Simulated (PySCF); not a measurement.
**CO⁺: the SCF solver's settings**

Do solver options change the result for CO⁺, or only the number of cycles?

Computed with PySCF 2.14.0. Level: each script names its method and basis.

### 1 Starting geometry

CO⁺: 2 atoms, charge 1, spin multiplicity 2.

Bond lengths: C1–O2 1.269 Å.

### 2 The run that the others are compared with

input.py

```python
from pyscf import gto, dft

mol = gto.M(
    atom='C 0 0 0; O 0 0 1.269',
    basis='6-31g',
    charge=1,
    spin=1,
    verbose=4,
)
mf = dft.UKS(mol, xc='hcth407')
mf.kernel()
mf.stability(internal=True, external=True)
mf.dip_moment()
print('orbital energies (hartree):', [e[max(0, n-3):n+3].round(4) for e, n in zip(mf.mo_energy, mol.nelec)])
```

Started as:

```bash
OMP_NUM_THREADS=1 python input.py
```

Its log is not repeated here.

In short: E(SCF) = -112.697860 Eh, 12 cycles, ⟨S²⟩ = 0.797, internal stable; real -> complex stable; UHF/UKS -> GHF/GKS stable.

The bond length is a typed value, not an optimised one. The dipole of an ion depends on the origin.

### 3 Convergence threshold 1e-16 hartree

Variant 1 changes convergence threshold: default → 1e-16 hartree.

Edit input.py of step 2 so:

```diff
@@ -10,2 +10,3 @@
 mf = dft.UKS(mol, xc='hcth407')
+mf.conv_tol = 1e-16
 mf.kernel()
```

Started as:

```bash
OMP_NUM_THREADS=1 python input.py
```

The program printed:

```text
PySCF version 2.14.0

[INPUT] verbose = 4
[INPUT] num. atoms = 2
[INPUT] num. electrons = 13
[INPUT] charge = 1
[INPUT] spin (= nelec alpha-beta = 2S) = 1
[INPUT] symmetry False subgroup None
[INPUT] Mole.unit = angstrom
[INPUT] Symbol           X                Y                Z      unit          X                Y                Z       unit  Magmom
[INPUT]  1 C      0.000000000000   0.000000000000   0.000000000000 AA    0.000000000000   0.000000000000   0.000000000000 Bohr   0.0
[INPUT]  2 O      0.000000000000   0.000000000000   1.269000000000 AA    0.000000000000   0.000000000000   2.398062452073 Bohr   0.0

nuclear repulsion = 20.0161592782979
number of shells = 10
number of NR pGTOs = 44
number of NR cGTOs = 18
basis = 6-31g
ecp = {}

******** <class 'pyscf.dft.uks.UKS'> ********
method = UKS
initial guess = minao
damping factor = 0
level_shift factor = 0
DIIS = <class 'pyscf.scf.diis.CDIIS'>
diis_start_cycle = 1
diis_space = 8
diis_damp = 0
SCF conv_tol = 1e-16
SCF conv_tol_grad = None
SCF max_cycles = 50
direct_scf = True
direct_scf_tol = 1e-13
number electrons alpha = 7  beta = 6
XC library pyscf.dft.libxc version 7.0.0
    S. Lehtola, C. Steigemann, M. J.T. Oliveira, and M. A.L. Marques.,  SoftwareX 7, 1–5 (2018)
XC functionals = hcth407
    A. D. Boese and N. C. Handy.,  J. Chem. Phys. 114, 5497 (2001)
radial grids:
    Treutler-Ahlrichs [JCP 102, 346 (1995); DOI:10.1063/1.469408] (M4) radial grids

becke partition: Becke, JCP 88, 2547 (1988); DOI:10.1063/1.454033
pruning grids: <function nwchem_prune>
grids dens level: 3
symmetrized grids: False
atomic radii adjust function: <function treutler_atomic_radii_adjust>
small_rho_cutoff = 0
Set gradient conv threshold to 1e-08
tot grids = 28200
init E= -113.218153775277
[... the frontier-level lines of each cycle are left out ...]

cycle= 1 E= -112.439010712262  delta_E= 0.779  |g|= 0.674  |ddm|= 1.17
cycle= 2 E= -107.573194308871  delta_E= 4.87  |g|= 2.71  |ddm|= 2.12
cycle= 3 E= -112.673654805592  delta_E= -5.1  |g|= 0.237  |ddm|= 1.89
cycle= 4 E= -112.692128655288  delta_E= -0.0185  |g|= 0.0987  |ddm|= 0.112
cycle= 5 E= -112.695875031701  delta_E= -0.00375  |g|= 0.0662  |ddm|= 0.0628
cycle= 6 E= -112.697760454693  delta_E= -0.00189  |g|= 0.0124  |ddm|= 0.0419
cycle= 7 E= -112.697852107398  delta_E= -9.17e-05  |g|= 0.00119  |ddm|= 0.0138
cycle= 8 E= -112.697856451865  delta_E= -4.34e-06  |g|= 0.00143  |ddm|= 0.00422
cycle= 9 E= -112.697859308612  delta_E= -2.86e-06  |g|= 0.000347  |ddm|= 0.00372
cycle= 10 E= -112.697859627934  delta_E= -3.19e-07  |g|= 2.33e-05  |ddm|= 0.00177
cycle= 11 E= -112.6978596294  delta_E= -1.47e-09  |g|= 3.78e-06  |ddm|= 0.000124
cycle= 12 E= -112.697859629406  delta_E= -5.97e-12  |g|= 7.21e-07  |ddm|= 2.55e-06
cycle= 13 E= -112.697859629406  delta_E= -2.27e-13  |g|= 1.07e-08  |ddm|= 4.61e-07
cycle= 14 E= -112.697859629406  delta_E= -5.68e-14  |g|= 8.71e-09  |ddm|= 8.03e-09
cycle= 15 E= -112.697859629406  delta_E= -5.68e-14  |g|= 1.2e-08  |ddm|= 3.84e-08
cycle= 16 E= -112.697859629406  delta_E= 2.84e-14  |g|= 4.56e-09  |ddm|= 5.34e-08
cycle= 17 E= -112.697859629406  delta_E= 8.53e-14  |g|= 2.77e-09  |ddm|= 3.01e-09
cycle= 18 E= -112.697859629406  delta_E= -2.84e-14  |g|= 1.39e-09  |ddm|= 8.48e-09
cycle= 19 E= -112.697859629406  delta_E= -2.84e-14  |g|= 1.15e-09  |ddm|= 4.44e-09
cycle= 20 E= -112.697859629406  delta_E= 2.84e-14  |g|= 1.35e-09  |ddm|= 4.43e-10
cycle= 21 E= -112.697859629406  delta_E= 2.84e-14  |g|= 1.06e-08  |ddm|= 5.9e-09
cycle= 22 E= -112.697859629406  delta_E= -2.84e-14  |g|= 2.17e-09  |ddm|= 6.69e-09
cycle= 23 E= -112.697859629406  delta_E= 2.84e-14  |g|= 6.3e-09  |ddm|= 2.24e-09
cycle= 24 E= -112.697859629406  delta_E=    0  |g|= 5.19e-09  |ddm|= 3.51e-09
Extra cycle  E= -112.697859629406  delta_E= -5.68e-14  |g|= 2.86e-08  |ddm|= 1.74e-08
converged SCF energy = -112.697859629406  <S^2> = 0.79689891  2S+1 = 2.0463616
uhf_internal: lowest eigs of H = [0.15294239 0.15295094 0.18654738]
<class 'pyscf.dft.uks.UKS'> wavefunction is stable in the internal stability analysis

WARN: Not enough eigenvectors (len(x0)=1, nroots=3)

uhf_real2complex: lowest eigs of H = [0.30075414]
<class 'pyscf.dft.uks.UKS'> wavefunction is stable in the real -> complex stability analysis
uhf_external: lowest eigs of H = [0.04854109 0.0502353  0.05108328]
<class 'pyscf.dft.uks.UKS'> wavefunction is stable in the UHF/UKS -> GHF/GKS stability analysis

WARN: System has nonzero charge 1; the dipole moment is origin-dependent.
Location of origin: [0. 0. 0.]

Dipole moment(X, Y, Z, Debye): -0.00000,  0.00000,  0.67558
orbital energies (hartree): [array([-0.8042, -0.7907, -0.7907, -0.5384, -0.5384, -0.1807]), array([-0.8953, -0.781 , -0.781 , -0.691 , -0.4893, -0.4893])]
```

Wall time 3.2 s (1 thread of Arm Neoverse V1, shared host).

Outcome: E(SCF) = -112.697860 Eh (no change), 24 cycles, ⟨S²⟩ = 0.797, internal stable; real -> complex stable; UHF/UKS -> GHF/GKS stable.

### 4 Initial guess 1e

Variant 2 changes initial guess: minao → 1e.

Edit input.py of step 2 so:

```diff
@@ -10,2 +10,3 @@
 mf = dft.UKS(mol, xc='hcth407')
+mf.init_guess = '1e'
 mf.kernel()
```

Started as:

```bash
OMP_NUM_THREADS=1 python input.py
```

The program printed:

```text
[... 22 set-up lines left out, the same as in an earlier log ...]
initial guess = 1e
[... 6 set-up lines left out, the same as in an earlier log ...]
SCF conv_tol = 1e-09
[... 18 set-up lines left out, the same as in an earlier log ...]
Set gradient conv threshold to 3.16228e-05
Initial guess from hcore.
[... the frontier-level lines of each cycle are left out ...]
[... 1 set-up line left out, the same as in an earlier log ...]
[... 2 set-up lines left out, the same as in an earlier log ...]
init E= -104.787105364257
cycle= 1 E= -99.3978991272928  delta_E= 5.39  |g|= 2.71  |ddm|= 5.99
cycle= 2 E= -104.331559481158  delta_E= -4.93  |g|= 2.65  |ddm|= 6.13
cycle= 3 E= -111.481034184014  delta_E= -7.15  |g|= 1.35  |ddm|= 3.76

cycle= 4 E= -111.66307167105  delta_E= -0.182  |g|= 1.41  |ddm|= 1.02

cycle= 5 E= -111.699312215239  delta_E= -0.0362  |g|=  1.4  |ddm|= 0.0237
cycle= 6 E= -112.555226454246  delta_E= -0.856  |g|= 0.554  |ddm|= 0.684
cycle= 7 E= -112.479898954053  delta_E= 0.0753  |g|= 0.708  |ddm|= 0.724
cycle= 8 E= -112.688982869391  delta_E= -0.209  |g|= 0.106  |ddm|= 0.323
cycle= 9 E= -112.697410634029  delta_E= -0.00843  |g|= 0.0317  |ddm|= 0.16
cycle= 10 E= -112.697836763338  delta_E= -0.000426  |g|= 0.00711  |ddm|= 0.0292
cycle= 11 E= -112.697857026735  delta_E= -2.03e-05  |g|= 0.00149  |ddm|= 0.00898
cycle= 12 E= -112.697858963386  delta_E= -1.94e-06  |g|= 0.000832  |ddm|= 0.00313
cycle= 13 E= -112.697859474816  delta_E= -5.11e-07  |g|= 0.000162  |ddm|= 0.00113
cycle= 14 E= -112.697859619882  delta_E= -1.45e-07  |g|= 8.6e-05  |ddm|= 0.00131
cycle= 15 E= -112.69785962916  delta_E= -9.28e-09  |g|= 1.93e-05  |ddm|= 0.000215
cycle= 16 E= -112.697859629402  delta_E= -2.42e-10  |g|= 2.55e-06  |ddm|= 2.3e-05
Extra cycle  E= -112.697859629324  delta_E= 7.75e-11  |g|= 1.41e-05  |ddm|= 9.52e-06
converged SCF energy = -112.697859629324  <S^2> = 0.7968995  2S+1 = 2.0463621
uhf_internal: lowest eigs of H = [0.15294601 0.15295651 0.18654893]
<class 'pyscf.dft.uks.UKS'> wavefunction is stable in the internal stability analysis
uhf_real2complex: lowest eigs of H = [0.08999167 0.09001994 0.20434841]
<class 'pyscf.dft.uks.UKS'> wavefunction is stable in the real -> complex stability analysis
uhf_external: lowest eigs of H = [0.04789602 0.05083978 0.05125079]
<class 'pyscf.dft.uks.UKS'> wavefunction is stable in the UHF/UKS -> GHF/GKS stability analysis

WARN: System has nonzero charge 1; the dipole moment is origin-dependent.
Location of origin: [0. 0. 0.]

Dipole moment(X, Y, Z, Debye): -0.00000,  0.00000,  0.67567
orbital energies (hartree): [array([-0.8042, -0.7907, -0.7907, -0.5384, -0.5384, -0.1807]), array([-0.8953, -0.781 , -0.781 , -0.691 , -0.4893, -0.4893])]
```

Wall time 2.8 s (1 thread of Arm Neoverse V1, shared host).

This run: E(SCF) = -112.697860 Eh (no change), 16 cycles, ⟨S²⟩ = 0.797, internal stable; real -> complex stable; UHF/UKS -> GHF/GKS stable.

### 5 Point-group symmetry on

Variant 3 changes point-group symmetry: off → on.

Edit input.py of step 2 so:

```diff
@@ -7,2 +7,3 @@
     spin=1,
+    symmetry=True,
     verbose=4,
```

Started as:

```bash
OMP_NUM_THREADS=1 python input.py
```

The program printed:

```text
[lines on the frontier levels of each cycle are left out]
[... 7 set-up lines left out, the same as in an earlier log ...]
[INPUT] symmetry True subgroup None
[... 6 set-up lines left out, the same as in an earlier log ...]
point group symmetry = Coov
symmetry origin: [0.        0.        1.3703214]
symmetry axis x: [1. 0. 0.]
symmetry axis y: [0. 1. 0.]
symmetry axis z: [0. 0. 1.]
num. orbitals of irrep A1 = 10
num. orbitals of irrep E1x = 4
num. orbitals of irrep E1y = 4
[... 6 set-up lines left out, the same as in an earlier log ...]
******** <class 'pyscf.dft.uks_symm.SymAdaptedUKS'> ********
method = SymAdaptedUKS
[... 23 set-up lines left out, the same as in an earlier log ...]
symmetrized grids: True
[... 2 set-up lines left out, the same as in an earlier log ...]
Freeze 0 electrons in irreps []
    13 free electrons in irreps A1 E1x E1y
[... 2 set-up lines left out, the same as in an earlier log ...]
init E= -113.218153775277

cycle= 1 E= -112.439010712263  delta_E= 0.779  |g|= 0.674  |ddm|= 1.17
cycle= 2 E= -107.573194308871  delta_E= 4.87  |g|= 2.71  |ddm|= 2.12
cycle= 3 E= -112.673654805592  delta_E= -5.1  |g|= 0.237  |ddm|= 1.89
cycle= 4 E= -112.692128655289  delta_E= -0.0185  |g|= 0.0987  |ddm|= 0.112
cycle= 5 E= -112.695875031701  delta_E= -0.00375  |g|= 0.0662  |ddm|= 0.0628
cycle= 6 E= -112.697760454693  delta_E= -0.00189  |g|= 0.0124  |ddm|= 0.0419
cycle= 7 E= -112.697852107398  delta_E= -9.17e-05  |g|= 0.00119  |ddm|= 0.0138
cycle= 8 E= -112.697856451865  delta_E= -4.34e-06  |g|= 0.00143  |ddm|= 0.00422
cycle= 9 E= -112.697859308612  delta_E= -2.86e-06  |g|= 0.000347  |ddm|= 0.00372
cycle= 10 E= -112.697859627934  delta_E= -3.19e-07  |g|= 2.33e-05  |ddm|= 0.00177
cycle= 11 E= -112.6978596294  delta_E= -1.47e-09  |g|= 3.78e-06  |ddm|= 0.000124
cycle= 12 E= -112.697859629406  delta_E= -6.03e-12  |g|= 7.21e-07  |ddm|= 2.55e-06
Extra cycle  E= -112.6978596294  delta_E= 6.31e-12  |g|= 4.03e-06  |ddm|= 2.48e-06
converged SCF energy = -112.6978596294  <S^2> = 0.7968991  2S+1 = 2.0463617
uhf_internal: lowest eigs of H = [0.18654405 0.48650628 1.12952229]
<class 'pyscf.dft.uks_symm.SymAdaptedUKS'> wavefunction is stable in the internal stability analysis

WARN: QR decomposition removed 1 vectors.

WARN: QR decomposition removed 1 vectors.

uhf_real2complex: lowest eigs of H = [0.24108349 0.25229418 0.29172679]
<class 'pyscf.dft.uks_symm.SymAdaptedUKS'> wavefunction is stable in the real -> complex stability analysis
uhf_external: lowest eigs of H = [0.04732579 0.1460382  0.25148663]
<class 'pyscf.dft.uks_symm.SymAdaptedUKS'> wavefunction is stable in the UHF/UKS -> GHF/GKS stability analysis

WARN: System has nonzero charge 1; the dipole moment is origin-dependent.
Location of origin: [0. 0. 0.]

Dipole moment(X, Y, Z, Debye):  0.00000,  0.00000,  0.67561
orbital energies (hartree): [array([-0.8042, -0.7907, -0.7907, -0.5384, -0.5384, -0.1807]), array([-0.8953, -0.781 , -0.781 , -0.691 , -0.4893, -0.4893])]
```

Run time: 2.6 s. Hardware: 1 thread of Arm Neoverse V1, shared host.

Result: E(SCF) = -112.697860 Eh (no change), 12 cycles, ⟨S²⟩ = 0.797, internal stable; real -> complex stable; UHF/UKS -> GHF/GKS stable (within the imposed point group only).

With symmetry on, only rotations that keep the point group are tested. A lower solution that breaks the symmetry may exist.

### 6 Second-order solver on

Variant 4 changes second-order solver: off → on.

Edit input.py of step 2 so:

```diff
@@ -10,2 +10,3 @@
 mf = dft.UKS(mol, xc='hcth407')
+mf = mf.newton()
 mf.kernel()
```

Started as:

```bash
OMP_NUM_THREADS=1 python input.py
```

The program printed:

```text
[... 20 set-up lines left out, the same as in an earlier log ...]
******** <class 'pyscf.soscf.newton_ah.SecondOrderUKS'> ********
method = SecondOrderUKS
[... 26 set-up lines left out, the same as in an earlier log ...]
******** <class 'pyscf.dft.uks.UKS'> Newton solver flags ********
SCF tol = 1e-09
conv_tol_grad = None
max. SCF cycles = 50
[... 2 set-up lines left out, the same as in an earlier log ...]
max_cycle_inner = 12
max_stepsize = 0.05
ah_start_tol = 1e+09
ah_level_shift = 0
ah_conv_tol = 1e-12
ah_lindep = 1e-14
ah_start_cycle = 1
ah_max_cycle = 40
ah_grad_trust_region = 2.5
kf_interval = 4
kf_trust_region = 5
canonicalization = True
Set conv_tol_grad to 3.16228e-05
[... 1 set-up line left out, the same as in an earlier log ...]
[... the frontier-level lines of each cycle are left out ...]
[... 1 set-up line left out, the same as in an earlier log ...]
[... 1 set-up line left out, the same as in an earlier log ...]
Initial guess E= -112.439010712262  |g|= 0.674126
macro= 0  E= -112.696157108908  delta_E= -0.257146  |g|= 0.0411594  4 KF 17 JK
macro= 1  E= -112.697859567129  delta_E= -0.00170246  |g|= 0.00333521  3 KF 11 JK
macro= 2  E= -112.697859629363  delta_E= -6.22336e-08  |g|= 0.000167129  1 KF 6 JK
macro= 3  E= -112.697859629363  delta_E= 2.84217e-14  |g|= 6.99938e-06  1 KF 2 JK
Canonicalize SCF orbitals
macro X = 4  E=-112.697859629363  |g|= 6.99938e-06  total 10 KF 41 JK
converged SCF energy = -112.697859629363  <S^2> = 0.79689991  2S+1 = 2.0463625
uhf_internal: lowest eigs of H = [0.15293213 0.1529591  0.18654669]
<class 'pyscf.soscf.newton_ah.SecondOrderUKS'> wavefunction is stable in the internal stability analysis

WARN: Not enough eigenvectors (len(x0)=1, nroots=3)

uhf_real2complex: lowest eigs of H = [0.300754]
<class 'pyscf.soscf.newton_ah.SecondOrderUKS'> wavefunction is stable in the real -> complex stability analysis
uhf_external: lowest eigs of H = [0.05028793 0.05033129 0.05110725]
<class 'pyscf.soscf.newton_ah.SecondOrderUKS'> wavefunction is stable in the UHF/UKS -> GHF/GKS stability analysis

WARN: System has nonzero charge 1; the dipole moment is origin-dependent.
Location of origin: [0. 0. 0.]

Dipole moment(X, Y, Z, Debye): -0.00000,  0.00000,  0.67558
orbital energies (hartree): [array([-0.8042, -0.7907, -0.7907, -0.5384, -0.5384, -0.1807]), array([-0.8953, -0.781 , -0.781 , -0.691 , -0.4893, -0.4893])]
```

Run time: 3.5 s. Hardware: 1 thread of Arm Neoverse V1, shared host.

This run: E(SCF) = -112.697860 Eh (no change), 4 macro-iterations, ⟨S²⟩ = 0.797, internal stable; real -> complex stable; UHF/UKS -> GHF/GKS stable.

### 7 DIIS space 2

Variant 5 changes DIIS space: default → 2.

Edit input.py of step 2 so:

```diff
@@ -10,2 +10,3 @@
 mf = dft.UKS(mol, xc='hcth407')
+mf.diis_space = 2
 mf.kernel()
```

Started as:

```bash
OMP_NUM_THREADS=1 python input.py
```

The program printed:

```text
[... 27 set-up lines left out, the same as in an earlier log ...]
diis_space = 2
[... 22 set-up lines left out, the same as in an earlier log ...]
init E= -113.218153775277
[... the frontier-level lines of each cycle are left out ...]

cycle= 1 E= -112.439010712262  delta_E= 0.779  |g|= 0.674  |ddm|= 1.17
cycle= 2 E= -107.573194308871  delta_E= 4.87  |g|= 2.71  |ddm|= 2.12
cycle= 3 E= -112.673654805592  delta_E= -5.1  |g|= 0.237  |ddm|= 1.89
cycle= 4 E= -112.692827878936  delta_E= -0.0192  |g|= 0.0948  |ddm|= 0.094
cycle= 5 E= -112.687360439941  delta_E= 0.00547  |g|= 0.155  |ddm|= 0.163
cycle= 6 E= -112.697618642862  delta_E= -0.0103  |g|= 0.00936  |ddm|= 0.0838
cycle= 7 E= -112.697758540286  delta_E= -0.00014  |g|= 0.00412  |ddm|= 0.0183
cycle= 8 E= -112.697804759716  delta_E= -4.62e-05  |g|= 0.00393  |ddm|= 0.0105
cycle= 9 E= -112.697817461164  delta_E= -1.27e-05  |g|= 0.00517  |ddm|= 0.00623
cycle= 10 E= -112.697838992425  delta_E= -2.15e-05  |g|= 0.00187  |ddm|= 0.00522
[... 8 lines of further cycles left out ...]
cycle= 19 E= -112.697859443979  delta_E= -1.06e-08  |g|= 0.000354  |ddm|= 0.000316
cycle= 20 E= -112.697859554592  delta_E= -1.11e-07  |g|= 0.000111  |ddm|= 0.000416
cycle= 21 E= -112.697859591779  delta_E= -3.72e-08  |g|= 8.8e-05  |ddm|= 0.000288
cycle= 22 E= -112.697859598911  delta_E= -7.13e-09  |g|= 0.000165  |ddm|= 0.000196
cycle= 23 E= -112.697859614463  delta_E= -1.56e-08  |g|= 5.12e-05  |ddm|= 0.000121
cycle= 24 E= -112.697859622175  delta_E= -7.71e-09  |g|= 3.66e-05  |ddm|= 0.000132
cycle= 25 E= -112.697859624215  delta_E= -2.04e-09  |g|= 6.34e-05  |ddm|= 8.89e-05
cycle= 26 E= -112.697859626415  delta_E= -2.2e-09  |g|= 2.95e-05  |ddm|= 5.11e-05
cycle= 27 E= -112.697859627998  delta_E= -1.58e-09  |g|= 1.43e-05  |ddm|= 5.54e-05
cycle= 28 E= -112.697859628623  delta_E= -6.26e-10  |g|= 2.24e-05  |ddm|= 4.59e-05
Extra cycle  E= -112.697859624123  delta_E= 4.5e-09  |g|= 0.000111  |ddm|= 7.24e-05
converged SCF energy = -112.697859624123  <S^2> = 0.79686519  2S+1 = 2.0463286
uhf_internal: lowest eigs of H = [0.15284167 0.15289006 0.18649643]
<class 'pyscf.dft.uks.UKS'> wavefunction is stable in the internal stability analysis

WARN: QR decomposition removed 1 vectors.

uhf_real2complex: lowest eigs of H = [0.0899659  0.08996727 0.20429074]
<class 'pyscf.dft.uks.UKS'> wavefunction is stable in the real -> complex stability analysis
uhf_external: lowest eigs of H = [0.04907143 0.05079471 0.05117207]
<class 'pyscf.dft.uks.UKS'> wavefunction is stable in the UHF/UKS -> GHF/GKS stability analysis

WARN: System has nonzero charge 1; the dipole moment is origin-dependent.
Location of origin: [0. 0. 0.]

Dipole moment(X, Y, Z, Debye):  0.00000,  0.00000,  0.67490
orbital energies (hartree): [array([-0.8042, -0.7907, -0.7907, -0.5384, -0.5384, -0.1807]), array([-0.8953, -0.781 , -0.781 , -0.691 , -0.4893, -0.4893])]
```

Run time: 3.3 s. Hardware: 1 thread of Arm Neoverse V1, shared host.

This run: E(SCF) = -112.697860 Eh (no change), 28 cycles, ⟨S²⟩ = 0.797, internal stable; real -> complex stable; UHF/UKS -> GHF/GKS stable.

### 8 Comparison

```csv
run,E(SCF) (hartree),from base (eV),cycles,"gap, α spin (eV)",after the SCF
base,-112.697860,0,12,6.87,stable
convergence threshold 1e-16 hartree,-112.697860,0.0000,24,6.87,stable
initial guess 1e,-112.697860,0.0000,16,6.87,stable
point-group symmetry on,-112.697860,0.0000,12,6.87,stable (point group kept)
second-order solver on,-112.697860,0.0000,4 macro,6.87,stable
DIIS space 2,-112.697860,0.0000,28,6.87,stable
```

Wall time on 1 thread of Arm Neoverse V1, shared host, start-up included: base 2.7 s; convergence threshold 1e-16 hartree 3.2 s; initial guess 1e 2.8 s; point-group symmetry on 2.6 s; second-order solver on 3.5 s; DIIS space 2 3.3 s.

Distance from each run's final energy (log10 hartree) by cycle:

```
                                run  cycle 1  cycle 2  cycle 3  cycle 5  cycle 8  cycle 12
                               base     -0.6      0.7     -1.6     -2.7     -5.5     < -11
convergence threshold 1e-16 hartree     -0.6      0.7     -1.6     -2.7     -5.5     < -11
                   initial guess 1e      1.1      0.9      0.1      0.0     -2.1      -6.2
            point-group symmetry on     -0.6      0.7     -1.6     -2.7     -5.5     < -11
             second-order solver on     -2.8     -7.2    < -11     done     done      done
                       DIIS space 2     -0.6      0.7     -1.6     -2.0     -4.3      -5.1
```

The SCF energy stays the same, to the digits that matter, with convergence threshold 1e-16 hartree or initial guess 1e or point-group symmetry on or second-order solver on or DIIS space 2. The base needs 12 cycles and the run with DIIS space 2 needs 28.
